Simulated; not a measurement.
According to PBE+D3(BJ) in a plane-wave PAW code, MoSe₂ in the hexagonal phase (P6_3/mmc; Mo on 2c, Se on 4f) relaxes to a = 3.277 Å, c = 12.726 Å. Mo has 6 nearest neighbours from 2.53 Å (trigonal prismatic); Se has 3 nearest neighbours from 2.53 Å (trigonal pyramidal). Its formation energy from the elements is -679 meV/atom, with no fitted shifts.

It is gapped at this level: 0.73 eV (indirect). The valence maximum lies at Γ and the conduction minimum on the K–Γ line, 45 % of the way from K (6 equivalent valleys). Gap from PBE+D3(BJ) with spin–orbit coupling: 0.72 eV. Electrons at the band edge weigh 0.47, 0.47, 0.67 mₑ (principal values). The hole mass is 0.74, 0.74, 1.6 mₑ (principal values).

An equation-of-state fit gives a bulk modulus of 45.5 GPa.

Measured, for comparison: gap (eV) 1.09 [bulk 2H; room temperature; as given in Carlos M. O. Bastos, Rafael Besse, Juarez L. F. Da Silva et al., Physical Review Materials (2019), arXiv:1903.08112] against 0.73 (0.72 with spin–orbit coupling); a (Å) 3.289 [room temperature; 300 K; as given in arXiv:1605.07067] against 3.277; c (Å) 12.927 [room temperature; 300 K; as given in arXiv:1605.07067] against 12.726. The calculation is for a static lattice.

Symmetry was held in the PBE+D3(BJ) relaxation. The run is not spin-polarised. The references are the lowest solids computed at this level, not always the standard phases. Spin–orbit coupling is left out wherever it is not named.

Potentials: the earlier of the program's two PAW sets.
